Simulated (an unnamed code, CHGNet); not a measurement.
## Rhombohedral A7 Bi: properties by level of theory

Reference values: lattice constant a 4.533 Å (measured, low temperature, zero-point motion not removed, hexagonal setting; as tabulated in Arnaud et al. (2016), arXiv:1602.08959); lattice parameter c 11.796 Å (measured, low temperature, zero-point motion not removed, hexagonal setting; as tabulated in Arnaud et al. (2016), arXiv:1602.08959).

```json
[
 {"level (code)": "CHGNet-r²SCAN", "lattice parameter a (Å)": "___", "lattice parameter c (Å)": "10.818"},
 {"level (code)": "PBEsol (unnamed code)", "lattice parameter a (Å)": "4.525", "lattice parameter c (Å)": "11.649"},
 {"level (code)": "PBE-D3(BJ) (unnamed code)", "lattice parameter a (Å)": "4.533", "lattice parameter c (Å)": "11.654"},
 {"level (code)": "r²SCAN (unnamed code)", "lattice parameter a (Å)": "4.531", "lattice parameter c (Å)": "12.421"},
 {"level (code)": "HSE06 (unnamed code)", "lattice parameter a (Å)": "___", "lattice parameter c (Å)": "___"}
]
```

Q: What belongs in the gaps?

A: 
- CHGNet-r²SCAN, lattice parameter a (Å): 4.945
- HSE06 (unnamed code), lattice parameter a (Å): 4.513
- HSE06 (unnamed code), lattice parameter c (Å): 12.236

Differences from the reference values (errors of the level alone only where the reference is corrected to a static lattice):

| level | lattice constant a (%) | lattice parameter c (%) |
|---|---|---|
| CHGNet-r²SCAN | +9.09 | -8.29 |
| PBEsol | -0.18 | -1.25 |
| PBE-D3(BJ) | 0.00 | -1.20 |
| r²SCAN | -0.04 | +5.30 |
| HSE06 | -0.44 | +3.73 |

Nearest: lattice constant a, not ranked (one source); lattice parameter c, not ranked (one source). Values with a doubt, or to which a potential was fitted, aren't ranked.

Machine-learned potentials (CHGNet-r²SCAN) are trained on DFT data: a solid inside that data is no test of them.

Caveats: the cell comes from a level without a dispersion term, which matters for the spacing of layers, chains or molecules (PBEsol, r²SCAN, HSE06); the cell has another shape than the first-principles one, perhaps another minimum in the same group (CHGNet-r²SCAN). The unnamed code's density-functional and Hartree–Fock values are scalar-relativistic unless marked +SOC, with PAW data made under PBE.

Differences are worked out from the printed values.

The computed numbers hold no vibrational or temperature effects.
